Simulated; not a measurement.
# BaAg₂As₂ (I4/mmm)

Method: DFT PBEsol, scalar-relativistic, plane waves, PAW.

Cutoff 420 eV; k points 12×12×12 on the computed 5-atom cell (Γ-centred); Gaussian smearing, width 0.10 eV; no spin polarisation.

The structure is relaxed at this level of theory with its symmetry kept.

```
Ba Ag As
1.0
    -2.24267    2.24267    5.60183
     2.24267   -2.24267    5.60183
     2.24267    2.24267   -5.60183
Ba Ag As
1 2 2
Direct
  0.00000 0.00000 0.00000
  0.75000 0.25000 0.50000
  0.25000 0.75000 0.50000
  0.38304 0.38304 0.00000
  0.61696 0.61696 0.00000
```

```
Space group                                                       : I4/mmm (No. 139)
Volume per atom                                                   : 22.54 Å³
Formation energy from the elements' standard states (uncorrected) : -0.513 eV/atom
Kohn–Sham band gap                                                : none (metal)
Density of states at the Fermi level                              : 1.95 states/eV per cell
Löwdin character within 0.5 eV of the Fermi level                 : As 4p 58 %, Ag 4d 8 %, Ag 5s 7 %, unprojected 20 %
Bulk modulus                                                      : 68 GPa
Its pressure derivative                                           : 4.7
Bader charges (e)                                                 : Ba (1 in the cell) 1.24, Ag (2 in the cell) -0.09, As (2 in the cell) -0.53
```

Spin-orbit coupling is left out, which matters for the bands of heavy elements.

Time and hardware: 12 of the runs behind this took 1.3 s to 9.9 min of wall time each (median 4.3 min), on 1 to 4 threads of Arm Neoverse N1 or Arm Neoverse V2 (where recorded). For example: PBEsol fixed-volume relaxation (7 runs), 2.4 to 5.2 min each on one thread; PBEsol single point, 6.6 min on one thread; PBEsol cell relaxation, 9.9 min on one thread. Each time covers all that its run computed. Some hosts were shared, so the times are rough. The program was a development build.
